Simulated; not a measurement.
# C6H5F: a ladder of functionals and wavefunction methods

How much do the methods differ for C6H5F? The plan is to run it at one geometry with functionals of several rungs and with coupled cluster, and see how far each lands from CCSD(T) at the basis-set limit for the atomisation energy.

Computed with an electronic-structure code, Gaussian basis. Level: functionals in def2-TZVPP, the program's frozen cores in correlated methods.

Plan: LDA (SPW92), PBE-D4, revPBE-D4, BLYP-D4, r2SCAN-D4, B97M-V, PBE0-D4, B3LYP-D4, r2SCANh-D4, r2SCAN0-D4, HSE06-D4, BHLYP-D4, CAM-B3LYP-D4, LC-ωPBE, ωB97X-V, ωB97M-V, B2PLYP, PBE-QIDH; CCSD(T)/def2-SVP; CCSD(T)/def2-TZVPP; MP2/def2-QZVPP; extrapolation to the limit; RPA on PBE.

### Step 1. The relaxed structure

An earlier PBE0-D4 in a triple-zeta def2 set relaxation fixed the geometry.

SMILES `Fc1ccccc1`, 12 atoms, charge 0, spin multiplicity 1.

Atoms are counted from 1 here; the program's logs count them from 0.

Bond lengths: F1–C2 1.340 Å, C2–C3 1.381 Å, C2–C7 1.381 Å, C3–C4 1.387 Å, C3–H8 1.083 Å, C4–C5 1.387 Å, C4–H9 1.084 Å, C5–C6 1.387 Å, C5–H10 1.083 Å, C6–C7 1.387 Å, C6–H11 1.084 Å, C7–H12 1.083 Å. Angles: F1–C2–C3 118.9°, F1–C2–C7 118.9°, C3–C2–C7 122.3°, C2–C3–C4 118.5°, C2–C3–H8 119.7°, C4–C3–H8 121.9°, C3–C4–C5 120.5°, C3–C4–H9 119.4°, C5–C4–H9 120.1°, C4–C5–C6 119.8°, C4–C5–H10 120.1°, C6–C5–H10 120.1°, C5–C6–C7 120.5°, C5–C6–H11 120.1°, C7–C6–H11 119.4°, C2–C7–C6 118.5°, C2–C7–H12 119.7°, C6–C7–H12 121.9°.

### Step 2. LDA

This LDA is Slater exchange with PW92 correlation.

in.yaml reads:

```yaml
crystal:
  periodic: [false, false, false]
  atoms:
    - {symbol: F, position_ang: [0.379794, -2.656512, -0.046091]}
    - {symbol: C, position_ang: [0.193055, -1.330265, -0.021625]}
    - {symbol: C, position_ang: [-0.739210, -0.804417, 0.851275]}
    - {symbol: C, position_ang: [-0.926042, 0.569741, 0.869950]}
    - {symbol: C, position_ang: [-0.190158, 1.391576, 0.028618]}
    - {symbol: C, position_ang: [0.739674, 0.835790, -0.838156]}
    - {symbol: C, position_ang: [0.939493, -0.536293, -0.870170]}
    - {symbol: H, position_ang: [-1.301042, -1.466832, 1.497955]}
    - {symbol: H, position_ang: [-1.653681, 0.998749, 1.549002]}
    - {symbol: H, position_ang: [-0.341139, 2.464052, 0.048430]}
    - {symbol: H, position_ang: [1.317189, 1.473255, -1.497496]}
    - {symbol: H, position_ang: [1.659069, -0.994044, -1.537494]}
basis:
  gaussian: {orbitals: def2-TZVPP}
hamiltonian: {xc: lda}
output: {orbitals: {seedname: orbitals}}
```

Command:

```console
$ dft run in.yaml --threads 4 --pin off --events-out ev --progress --plain --max-ram 10444MiB
```

The runs that follow: PBE-D4 (GGA); revPBE-D4 (GGA); BLYP-D4 (GGA); r2SCAN-D4 (meta-GGA); B97M-V (meta-GGA); PBE0-D4 (hybrid); B3LYP-D4 (hybrid); r2SCANh-D4 (hybrid); r2SCAN0-D4 (hybrid); HSE06-D4 (hybrid); BHLYP-D4 (hybrid); CAM-B3LYP-D4 (range-separated); LC-ωPBE (range-separated); ωB97X-V (range-separated); ωB97M-V (range-separated); B2PLYP (double hybrid); PBE-QIDH (double hybrid); CCSD(T) in def2-SVP; CCSD(T) in def2-TZVPP; MP2 in def2-QZVPP; RPA on PBE orbitals.

**Question.** What will the summary of the whole plan be? Wanted: atomisation energy, CCSD(T)/CBS; farthest beyond LDA; mean size of error, GGA; mean size of error, meta-GGA; mean size of error, hybrid; mean size of error, range-separated; mean size of error, double hybrid; gap, smallest and largest; T1 diagnostic.

As calculated:

| quantity | value |
| --- | --- |
| atomisation energy, CCSD(T)/CBS | 59.547 eV |
| functionals within 0.298 eV (0.5 %) | r2SCAN0-D4, ωB97X-V, B2PLYP |
| farthest beyond LDA | PBE-D4 (+2.693 eV) |
| mean size of error, GGA | 1.408 eV |
| mean size of error, meta-GGA | 0.671 eV |
| mean size of error, hybrid | 0.898 eV |
| mean size of error, range-separated | 0.416 eV |
| mean size of error, double hybrid | 0.351 eV |
| gap, smallest and largest | 4.72 eV (LDA (SPW92)), 11.32 eV (LC-ωPBE) |
| T1 diagnostic | 0.0110 |
| triples share of the correlation energy | 4.7 % |

**Reading.** The LDA atomisation energy is off by 10.083 eV (17 %): it overbinds. PBE-D4 misses by +2.693 eV. Double hybrids carry the basis error of their MP2 part in triple zeta, and no dispersion term here, so their miss is partly the set-up's. Taken by rung, double hybrid functionals do best (0.351 eV on average) and GGA ones worst beyond LDA (1.408 eV). The gap between the best rungs is small, so their order is not settled. Misses under about 0.298 eV are within the doubt on the reference itself, which lacks core-valence correlation, relativity and higher excitations. Hartree-Fock recovers 74 % of the binding; the rest is correlation. CCSD(T) in def2-SVP is off by -2.046 eV, worse than the median functional, from the basis alone. Orbital gaps span 4.7 to 11.3 eV; exact exchange widens them. Against the measured enthalpy of formation, CCSD(T)/CBS is off by +0.264 eV and PBE-D4 by -2.429 eV. Left out at every level are anharmonicity, which would lower the calculated values a little, and the spin-orbit lowering of the F, C atoms, which would raise them a little; core-valence correlation, missing in the reference, would lower it. The restricted reference is unstable towards a spin-broken one.

**Sources of the measured values.**

From Active Thermochemical Tables 1.112, for the gas of C6H5F at 298.15 K: enthalpy of formation -115.4 ± 1.02 kJ/mol.

Run times: 23 of the runs behind this (inputs of 12 atoms) needed 2.2 s to 5.1 min of wall time each (median 6 s), on 4 threads of Intel Xeon. For example: BLYP-D4/def2-TZVPP single point, 3.4 s; LC-wPBE/def2-TZVPP single point, 4.3 s; CAM-B3LYP-D4/def2-TZVPP single point, 6 s; B3LYP-D4/def2-TZVPP single point, 6.5 s; wB97M-V/def2-TZVPP single point, 13 s; CCSD(T)/def2-TZVPP single point, 5.1 min. This isn't a like-for-like benchmark. The hosts were shared with other jobs. The program was a development build.
